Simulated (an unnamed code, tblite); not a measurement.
## Ladder of methods for the elastic constant C33 of wurtzite ZnO

Reference value: 210 GPa (measured, temperature not stated, no zero-point or thermal correction; as tabulated in Oses et al. (2018), arXiv:1811.08464).

Question: Put these levels in order of the elastic constant C33 that they give for wurtzite ZnO, smallest first: GFN1-xTB (tblite), PBE (unnamed code), r²SCAN (unnamed code).

Answer: GFN1-xTB (58.3 GPa), PBE (201 GPa), r²SCAN (221 GPa)

Unless a cell is named, each level is at its own relaxed cell (GFN1-xTB 15.51, PBE 12.32, r²SCAN 11.81 Å³/atom).

Differences against the reference: GFN1-xTB -72 %, PBE -4.3 %, r²SCAN +5.2 %.

The reference isn't brought to a static lattice, while the calculations are for one, so the differences are not the levels' errors alone. A static lattice is as a rule stiffer than a warm one, by over a tenth in soft solids.  GFN1-xTB: the relaxed volume lies over a fifth from the starting cell. GFN1-xTB: the method was fitted mainly to molecules. GFN1-xTB: the run uses a supercell at the zone centre in place of a k mesh. Each level is taken at its own relaxed cell. Cutoffs differ between the levels. The unnamed code's density-functional and Hartree–Fock values are scalar-relativistic unless marked +SOC, with PAW data made under PBE.

Differences are worked out from the printed values.
